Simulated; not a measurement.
**NO+ (singlet): from Hartree-Fock to the top rungs at distance N1–O2 = 2.345 Å, 6-31G**

How much of the correlation energy of NO+ (singlet) does each wave-function method recover here?

Computed with an electronic-structure code, Gaussian basis. Level: 6-31G, core rule «outside noble gas», up to 2 orbitals frozen.

The runs, in order: UHF; CCSD(T) on UHF; CISD; CCSDT(Q) on RHF; CCSDT(Q) on UHF; CISDTQ; CCSDTQ on RHF; CASSCF and MRCISD+Q, 2 electrons in 2 orbitals; CASSCF and NEVPT2, 2 electrons in 2 orbitals; CASSCF and MRCISD+Q, 10 electrons in 8 orbitals; CASSCF and NEVPT2, 10 electrons in 8 orbitals; Full CI.

36 further runs of the same task are left out: 11 for a known fault of the program, 16 that didn't finish, 9 set aside as unsound or not needed. Runs told in other sessions of the task aren't counted.

**1. The geometry**

The geometry derives from a PBE0/def2-TZVP stationary point (not a proven minimum). One bond is set to the value named and the two fragments are kept rigid.

2 atoms, charge 1, spin multiplicity 1.

Atoms are counted from 1 here; the program's logs count them from 0.

No contacts short enough for the rule that draws bonds.

Geometry (Å):

```xyz
2
NO
N     0.0000    0.0000    0.0000
O     0.0000    0.0000    2.3450
```

In the tables R marks a restricted determinant and U an unrestricted one; 'pair' is the active space of 2 electrons in 2 orbitals; 'valence' is the active space of 10 electrons in 8 orbitals; energies count from the table's Hartree-Fock row.

**2. UHF**

in.yaml reads:

```yaml
crystal:
  periodic: [false, false, false]
  atoms:
    - {symbol: N, position_ang: [0.000000, 0.000000, 0.000000]}
    - {symbol: O, position_ang: [0.000000, 0.000000, 2.345000]}
basis:
  gaussian: {orbitals: 6-31G}
total_charge: 1
magnetization: {spin_polarized: true, initial_magnetization: 0}
hamiltonian: {xc: hf}
output: {orbitals: {seedname: orbitals}}
```

Command:

```bash
> dft run in.yaml --threads 1 --pin off --events-out ev --progress --plain --max-ram 2393MiB
```

What it wrote:

```text
Functional definition: HF
  name "HF"
  cite "Fock, Z. Phys. 61, 126 (1930) doi:10.1007/BF01340294"
  parent pbe
  exchange = exact_x
  correlation = 0
207 factors; integrals over basis functions are off by at most 2.6e-4 eV
mean field evaluation 1: about -3433.5212 eV, gradient 7.6e1 eV
mean field evaluation 2: about -3433.5324 eV, gradient 7.6e1 eV
mean field evaluation 4: about -3357.4960 eV, gradient 1.2e2 eV
mean field evaluation 8: about -3492.3741 eV, gradient 1.4e1 eV
mean field evaluation 16: about -3494.2764 eV, gradient 2.5e0 eV
mean field evaluation 32: about -3499.1976 eV, gradient 1.9e-1 eV
mean field evaluation 64: about -3499.1756 eV, gradient 1.3e-1 eV
mean field evaluation 96: about -3500.5821 eV, gradient 4.3e0 eV
mean field evaluation 128: about -3357.8786 eV, gradient 1.2e2 eV
mean field -3503.12316448 eV, -128.7374017923 hartree, gradient 2.0e-6 eV, S^2 2.888953; 6 other end points of the search recorded, 0 dependent functions left out
reference -3503.12316448 eV, -128.7374017923 hartree; 7, 7 occupied and 11, 11 virtual orbitals, 207 factors
Total energy: -3503.12316448 eV, -128.7374017923 hartree
```

Run time: 0.21 s. Hardware: 1 thread of Arm Neoverse V2, shared host.

From the report: ⟨S²⟩ of the determinant 2.889 (pure singlet: 0.00). The determinant of HF (⟨S²⟩ 2.89) is far from a pure spin state, so its energy mixes those of several spin states; that is harmless only where they are near-degenerate.

The unrestricted solution breaks the spin symmetry, so the restricted determinant is unstable here.

**3. CCSD(T) on UHF**

Edit in.yaml of step 2 so:

```diff
@@ -9,3 +9,3 @@
 magnetization: {spin_polarized: true, initial_magnetization: 0}
-hamiltonian: {xc: hf}
-output: {orbitals: {seedname: orbitals}}
+correlation: {method: ccsd_t, electrons: outside_noble_gas}
+output: {forces: true}
```

The command is unchanged.

What it wrote (excerpt; [...] marks lines left out):

```text
Functional definition: HF
  name "HF"
  cite "Fock, Z. Phys. 61, 126 (1930) doi:10.1007/BF01340294"
  parent pbe
[...]
207 factors; integrals over basis functions are off by at most 2.6e-4 eV
[...]
mean field -3503.12316448 eV, -128.7374017923 hartree, gradient 2.0e-6 eV, S^2 2.888953; 10 other end points of the search recorded, 0 dependent functions left out
determinant -3503.12316448 eV, -128.7374017923 hartree, with singles and doubles -3505.38123981 eV, -128.8203845302 hartree
determinant -3500.77504187 eV, -128.6511098783 hartree, with singles and doubles -3503.53171316 eV, -128.7524156797 hartree
determinant -3500.70398194 eV, -128.6484984741 hartree, with singles and doubles -3503.40765088 eV, -128.7478564748 hartree
determinant -3500.64565051 eV, -128.6463548334 hartree, with singles and doubles -3503.35346563 eV, -128.7458652038 hartree
determinant -3493.89096911 eV, -128.3981248705 hartree, with singles and doubles -3497.87948853 eV, -128.5447002555 hartree
2 core orbitals not correlated: weight in the atoms' cores, before any rotation towards them, 1.000 or more for the frozen orbitals, at most 0.000 for the correlated occupied ones
reference -3503.12316448 eV, -128.7374017923 hartree; 5, 5 occupied and 11, 11 virtual orbitals, 207 factors
second order -1.56948043 eV of doubles, -0.00000000 eV of singles
cycle   1  -2.26073075 eV  change   -2.7e-3 eV  update   6.8e-3
[...]
cycle  23  -2.31837810 eV  change    3.2e-7 eV  update   1.7e-6
perturbative correction -0.08775969 eV, -0.0032251090 hartree
[...]
Total energy: -3505.52930226 eV, -128.8258257249 hartree
Atom 0 at     0.000000     0.000000     0.000000 Å, force     0.000000     0.000000     1.675968 eV/Å
Atom 1 at     0.000000     0.000000     2.345000 Å, force    -0.000000    -0.000000    -1.675968 eV/Å
Dipole moment:     0.000000     0.000000     0.136715 e Å
```

Run time: 1.1 s. Hardware: 1 thread of Arm Neoverse V2, shared host.

From the report: ⟨S²⟩ of the determinant 2.889 (pure singlet: 0.00); correlation -2.4061 eV; T1 0.077; largest double amplitude 0.13. The determinant of CCSD(T) (⟨S²⟩ 2.89) is far from a pure spin state, so its energy mixes those of several spin states; high orders of coupled cluster remove much of that, low ones don't.

**4. CISD**

in.yaml reads:

```yaml
crystal:
  periodic: [false, false, false]
  atoms:
    - {symbol: N, position_ang: [0.000000, 0.000000, 0.000000]}
    - {symbol: O, position_ang: [0.000000, 0.000000, 2.345000]}
basis:
  gaussian: {orbitals: 6-31G}
total_charge: 1
correlation: {active_space: {ras: {orbitals: [5, 0, 11], electrons: 10, max_holes: 2, max_particles: 2}, fixed_orbitals: true}}
```

Same command.

What it wrote (excerpt; [...] marks lines left out):

```text
Functional definition: HF
  name "HF"
  cite "Fock, Z. Phys. 61, 126 (1930) doi:10.1007/BF01340294"
  parent pbe
[...]
207 factors; integrals over basis functions are off by at most 2.6e-4 eV
[...]
mean field -3494.85980136 eV, -128.4337287990 hartree, gradient 7.3e-6 eV, S^2 0.000000; 22 other end points of the search recorded, 0 dependent functions left out
reference -3494.85980136 eV, -128.4337287990 hartree; 7, 7 occupied and 11, 11 virtual orbitals, 207 factors
state -3501.45233854 eV, -128.6760000718 hartree
Total energy: -3501.45233854 eV, -128.6760000718 hartree
```

Wall time 0.39 s (1 thread of Arm Neoverse V2, shared host).

From the report: 1,206 determinants.

**5. CCSDT(Q) on RHF**

Edit in.yaml of step 4 so:

```diff
@@ -8,2 +8,3 @@
 total_charge: 1
-correlation: {active_space: {ras: {orbitals: [5, 0, 11], electrons: 10, max_holes: 2, max_particles: 2}, fixed_orbitals: true}}
+magnetization: {spin_polarized: false}
+correlation: {method: ccsdt_q, electrons: outside_noble_gas}
```

The command is unchanged.

What it wrote:

```text
Functional definition: HF
  name "HF"
  cite "Fock, Z. Phys. 61, 126 (1930) doi:10.1007/BF01340294"
  parent pbe
  exchange = exact_x
  correlation = 0
328 factors; integrals over basis functions are off by at most 2.6e-8 eV
mean field evaluation 1: about -3433.5212 eV, gradient 1.1e2 eV
mean field evaluation 2: about -3433.5325 eV, gradient 1.1e2 eV
mean field evaluation 4: about -3357.4959 eV, gradient 1.7e2 eV
mean field evaluation 8: about -3488.6507 eV, gradient 2.0e1 eV
mean field evaluation 16: about -3493.8910 eV, gradient 7.6e-6 eV
mean field evaluation 32: about -3433.5212 eV, gradient 1.1e2 eV
mean field evaluation 64: about -3493.8910 eV, gradient 2.1e-6 eV
mean field evaluation 96: about -3493.5446 eV, gradient 1.2e-2 eV
mean field evaluation 128: about -3494.7506 eV, gradient 5.6e-5 eV
mean field evaluation 160: about -3493.6746 eV, gradient 1.2e0 eV
mean field evaluation 192: about -3494.8494 eV, gradient 7.7e-1 eV
mean field evaluation 224: about -3493.8910 eV, gradient 6.8e-6 eV
mean field evaluation 256: about -3494.7506 eV, gradient 1.6e-3 eV
mean field evaluation 288: about -3494.7506 eV, gradient 8.0e-4 eV
mean field evaluation 320: about -3494.7495 eV, gradient 4.1e-1 eV
mean field evaluation 352: about -3493.5372 eV, gradient 6.0e-2 eV
mean field evaluation 384: about -3494.6235 eV, gradient 6.3e0 eV
mean field evaluation 416: about -3493.6751 eV, gradient 1.8e-1 eV
mean field evaluation 448: about -3493.5373 eV, gradient 3.0e-3 eV
mean field evaluation 480: about -3470.2073 eV, gradient 1.2e1 eV
mean field evaluation 512: about -3469.0720 eV, gradient 1.6e1 eV
mean field evaluation 544: about -3470.1879 eV, gradient 2.5e-2 eV
mean field evaluation 576: about -3472.3738 eV, gradient 1.1e1 eV
mean field evaluation 608: about -3494.7600 eV, gradient 2.7e-1 eV
mean field evaluation 640: about -3494.7494 eV, gradient 5.4e-1 eV
mean field evaluation 672: about -3493.8294 eV, gradient 1.6e0 eV
mean field evaluation 704: about -3493.4610 eV, gradient 4.3e0 eV
mean field evaluation 736: about -3494.7506 eV, gradient 9.2e-4 eV
mean field evaluation 768: about -3493.5373 eV, gradient 3.5e-4 eV
mean field evaluation 800: about -3494.8599 eV, gradient 5.2e-3 eV
mean field evaluation 832: about -3494.7528 eV, gradient 1.5e-1 eV
mean field evaluation 864: about -3493.6630 eV, gradient 2.4e0 eV
mean field evaluation 896: about -3493.5184 eV, gradient 1.2e0 eV
mean field -3494.85986576 eV, -128.4337311657 hartree, gradient 7.0e-6 eV, S^2 0.000000; 22 other end points of the search recorded, 0 dependent functions left out; unrestricted orbitals would lower it
[... 6 lines left out ...]
determinant -3494.85986576 eV, -128.4337311657 hartree, with singles and doubles -3499.42446487 eV, -128.6014770890 hartree
determinant -3494.75055789 eV, -128.4297141754 hartree, with singles and doubles -3499.28826713 eV, -128.5964719142 hartree
determinant -3493.89104076 eV, -128.3981275034 hartree, with singles and doubles -3497.92288386 eV, -128.5462950044 hartree
determinant -3493.67549729 eV, -128.3902064272 hartree, with singles and doubles -3497.93692399 eV, -128.5468109698 hartree
determinant -3493.53731722 eV, -128.3851284032 hartree, with singles and doubles -3497.81837642 eV, -128.5424544270 hartree
determinant -3487.15251288 eV, -128.1504911715 hartree, with singles and doubles -3499.40698566 eV, -128.6008347399 hartree
determinant -3494.85986576 eV, -128.4337311657 hartree, with singles and doubles -3499.65512388 eV, -128.6099536512 hartree
determinant -3494.75055789 eV, -128.4297141754 hartree, with singles and doubles -3499.66977893 eV, -128.6104922145 hartree
determinant -3487.15251288 eV, -128.1504911715 hartree, with singles and doubles -3506.33587408 eV, -128.8554666926 hartree
determinant -3485.33800362 eV, -128.0838091862 hartree, with singles and doubles -3499.66226249 eV, -128.6102159904 hartree
determinant -3485.33800362 eV, -128.0838091862 hartree, with singles and doubles -3508.69460193 eV, -128.9421483422 hartree
unrestricted determinant -3503.12321456 eV, -128.7374036329 hartree, S^2 2.8889
2 core orbitals not correlated: weight in the atoms' cores, before any rotation towards them, 1.000 or more for the frozen orbitals, at most 0.000 for the correlated occupied ones
[... 1 line left out ...]
second order -3.27772103 eV of doubles, -0.00000000 eV of singles
[... 337 lines left out ...]
the amplitudes didn't converge, or were refused; trying again from the screening CCSD amplitudes
[... 419 lines left out ...]
Error: not converged in 300 cycles: update norm 3.229e-4, energy change 4.710e-4 eV, smallest ratio of the change in the update to the step in singles and doubles: 1.3e-2
```

Run time: 9 s. Hardware: 1 thread of Arm Neoverse V2, shared host.

The run did not converge; it gives no energy for the table.

**6. CCSDT(Q) on UHF**

Edit in.yaml of step 5 so:

```diff
@@ -8,3 +8,3 @@
 total_charge: 1
-magnetization: {spin_polarized: false}
+magnetization: {spin_polarized: true, initial_magnetization: 0}
 correlation: {method: ccsdt_q, electrons: outside_noble_gas}
```

The command is unchanged.

What it wrote (excerpt; [...] marks lines left out):

```text
Functional definition: HF
  name "HF"
  cite "Fock, Z. Phys. 61, 126 (1930) doi:10.1007/BF01340294"
  parent pbe
[...]
328 factors; integrals over basis functions are off by at most 2.6e-8 eV
[...]
mean field -3503.12321456 eV, -128.7374036330 hartree, gradient 2.0e-6 eV, S^2 2.888952; 10 other end points of the search recorded, 0 dependent functions left out
determinant -3503.12321456 eV, -128.7374036330 hartree, with singles and doubles -3505.38131356 eV, -128.8203872404 hartree
determinant -3500.77511370 eV, -128.6511125180 hartree, with singles and doubles -3503.53182036 eV, -128.7524196192 hartree
determinant -3500.70403959 eV, -128.6485005926 hartree, with singles and doubles -3503.40774565 eV, -128.7478599577 hartree
determinant -3500.64571302 eV, -128.6463571306 hartree, with singles and doubles -3503.35356364 eV, -128.7458688055 hartree
determinant -3493.89104076 eV, -128.3981275034 hartree, with singles and doubles -3497.87960738 eV, -128.5447046233 hartree
2 core orbitals not correlated: weight in the atoms' cores, before any rotation towards them, 1.000 or more for the frozen orbitals, at most 0.000 for the correlated occupied ones
reference -3503.12321456 eV, -128.7374036330 hartree; 5, 5 occupied and 11, 11 virtual orbitals, 328 factors
second order -1.56949851 eV of doubles, -0.00000000 eV of singles
cycle   1  -1.85093025 eV  change   -2.8e-1 eV  update   6.9e-2
[...]
cycle  52  -2.46478507 eV  change    5.7e-7 eV  update   6.6e-7
perturbative correction -0.02569583 eV, -0.0009443045 hartree
Total energy: -3505.61369547 eV, -128.8289271181 hartree
```

Wall time 4.1 s (1 thread of Arm Neoverse V2, shared host).

From the report: ⟨S²⟩ of the determinant 2.889 (pure singlet: 0.00); correlation -2.4905 eV; T1 0.091; largest double amplitude 0.20. The determinant of CCSDT(Q) (⟨S²⟩ 2.89) is far from a pure spin state, so its energy mixes those of several spin states; high orders of coupled cluster remove much of that, low ones don't.

**7. CISDTQ**

in.yaml reads:

```yaml
crystal:
  periodic: [false, false, false]
  atoms:
    - {symbol: N, position_ang: [0.000000, 0.000000, 0.000000]}
    - {symbol: O, position_ang: [0.000000, 0.000000, 2.345000]}
basis:
  gaussian: {orbitals: 6-31G}
total_charge: 1
correlation: {active_space: {ras: {orbitals: [5, 0, 11], electrons: 10, max_holes: 4, max_particles: 4}, fixed_orbitals: true}}
```

The command is unchanged.

What it wrote (excerpt; [...] marks lines left out):

```text
Functional definition: HF
  name "HF"
  cite "Fock, Z. Phys. 61, 126 (1930) doi:10.1007/BF01340294"
  parent pbe
[...]
207 factors; integrals over basis functions are off by at most 2.6e-4 eV
[...]
mean field -3494.85980136 eV, -128.4337287990 hartree, gradient 7.3e-6 eV, S^2 0.000000; 22 other end points of the search recorded, 0 dependent functions left out
reference -3494.85980136 eV, -128.4337287990 hartree; 7, 7 occupied and 11, 11 virtual orbitals, 207 factors
state -3505.27794640 eV, -128.8165885675 hartree
Total energy: -3505.27794640 eV, -128.8165885675 hartree
```

Run time: 2 s. Hardware: 1 thread of Arm Neoverse V2, shared host.

From the report: 139,540 determinants.

**8. CCSDTQ on RHF**

Edit in.yaml of step 7 so:

```diff
@@ -8,2 +8,3 @@
 total_charge: 1
-correlation: {active_space: {ras: {orbitals: [5, 0, 11], electrons: 10, max_holes: 4, max_particles: 4}, fixed_orbitals: true}}
+magnetization: {spin_polarized: false}
+correlation: {method: ccsdtq, electrons: outside_noble_gas}
```

Launched as before.

What it wrote:

```text
Functional definition: HF
  name "HF"
  cite "Fock, Z. Phys. 61, 126 (1930) doi:10.1007/BF01340294"
  parent pbe
  exchange = exact_x
  correlation = 0
328 factors; integrals over basis functions are off by at most 2.6e-8 eV
mean field evaluation 1: about -3433.5212 eV, gradient 1.1e2 eV
mean field evaluation 2: about -3433.5325 eV, gradient 1.1e2 eV
mean field evaluation 4: about -3357.4959 eV, gradient 1.7e2 eV
mean field evaluation 8: about -3488.6507 eV, gradient 2.0e1 eV
mean field evaluation 16: about -3493.8910 eV, gradient 7.6e-6 eV
mean field evaluation 32: about -3433.5212 eV, gradient 1.1e2 eV
mean field evaluation 64: about -3493.8910 eV, gradient 2.1e-6 eV
mean field evaluation 96: about -3493.5446 eV, gradient 1.2e-2 eV
mean field evaluation 128: about -3494.7506 eV, gradient 5.6e-5 eV
mean field evaluation 160: about -3493.6746 eV, gradient 1.2e0 eV
mean field evaluation 192: about -3494.8494 eV, gradient 7.7e-1 eV
mean field evaluation 224: about -3493.8910 eV, gradient 6.8e-6 eV
mean field evaluation 256: about -3494.7506 eV, gradient 1.6e-3 eV
mean field evaluation 288: about -3494.7506 eV, gradient 8.0e-4 eV
mean field evaluation 320: about -3494.7495 eV, gradient 4.1e-1 eV
mean field evaluation 352: about -3493.5372 eV, gradient 6.0e-2 eV
mean field evaluation 384: about -3494.6235 eV, gradient 6.3e0 eV
mean field evaluation 416: about -3493.6751 eV, gradient 1.8e-1 eV
mean field evaluation 448: about -3493.5373 eV, gradient 3.0e-3 eV
mean field evaluation 480: about -3470.2073 eV, gradient 1.2e1 eV
mean field evaluation 512: about -3469.0720 eV, gradient 1.6e1 eV
mean field evaluation 544: about -3470.1879 eV, gradient 2.5e-2 eV
mean field evaluation 576: about -3472.3738 eV, gradient 1.1e1 eV
mean field evaluation 608: about -3494.7600 eV, gradient 2.7e-1 eV
mean field evaluation 640: about -3494.7494 eV, gradient 5.4e-1 eV
mean field evaluation 672: about -3493.8294 eV, gradient 1.6e0 eV
mean field evaluation 704: about -3493.4610 eV, gradient 4.3e0 eV
mean field evaluation 736: about -3494.7506 eV, gradient 9.2e-4 eV
mean field evaluation 768: about -3493.5373 eV, gradient 3.5e-4 eV
mean field evaluation 800: about -3494.8599 eV, gradient 5.2e-3 eV
mean field evaluation 832: about -3494.7528 eV, gradient 1.5e-1 eV
mean field evaluation 864: about -3493.6630 eV, gradient 2.4e0 eV
mean field evaluation 896: about -3493.5184 eV, gradient 1.2e0 eV
mean field -3494.85986576 eV, -128.4337311657 hartree, gradient 7.0e-6 eV, S^2 0.000000; 22 other end points of the search recorded, 0 dependent functions left out; unrestricted orbitals would lower it
[... 6 lines left out ...]
determinant -3494.85986576 eV, -128.4337311657 hartree, with singles and doubles -3499.42446487 eV, -128.6014770890 hartree
determinant -3494.75055789 eV, -128.4297141754 hartree, with singles and doubles -3499.28826713 eV, -128.5964719142 hartree
determinant -3493.89104076 eV, -128.3981275034 hartree, with singles and doubles -3497.92288386 eV, -128.5462950044 hartree
determinant -3493.67549729 eV, -128.3902064272 hartree, with singles and doubles -3497.93692399 eV, -128.5468109698 hartree
determinant -3493.53731722 eV, -128.3851284032 hartree, with singles and doubles -3497.81837642 eV, -128.5424544270 hartree
determinant -3487.15251288 eV, -128.1504911715 hartree, with singles and doubles -3499.40698566 eV, -128.6008347399 hartree
determinant -3494.85986576 eV, -128.4337311657 hartree, with singles and doubles -3499.65512388 eV, -128.6099536512 hartree
determinant -3494.75055789 eV, -128.4297141754 hartree, with singles and doubles -3499.66977893 eV, -128.6104922145 hartree
determinant -3487.15251288 eV, -128.1504911715 hartree, with singles and doubles -3506.33587408 eV, -128.8554666926 hartree
determinant -3485.33800362 eV, -128.0838091862 hartree, with singles and doubles -3499.66226249 eV, -128.6102159904 hartree
determinant -3485.33800362 eV, -128.0838091862 hartree, with singles and doubles -3508.69460193 eV, -128.9421483422 hartree
unrestricted determinant -3503.12321456 eV, -128.7374036329 hartree, S^2 2.8889
2 core orbitals not correlated: weight in the atoms' cores, before any rotation towards them, 1.000 or more for the frozen orbitals, at most 0.000 for the correlated occupied ones
[... 1 line left out ...]
second order -3.27772103 eV of doubles, -0.00000000 eV of singles
[... 330 lines left out ...]
the amplitudes didn't converge, or were refused; trying again from the screening CCSD amplitudes
[... 333 lines left out ...]
Error: not converged in 300 cycles: update norm 1.689e-2, energy change 1.010e-3 eV, smallest ratio of the change in the update to the step in singles and doubles: 1.5e-2
```

Run time: 2.4 min. Hardware: 1 thread of Arm Neoverse V2, shared host.

The run did not converge; it gives no energy for the table.

(Continued in part 2 of 2.)
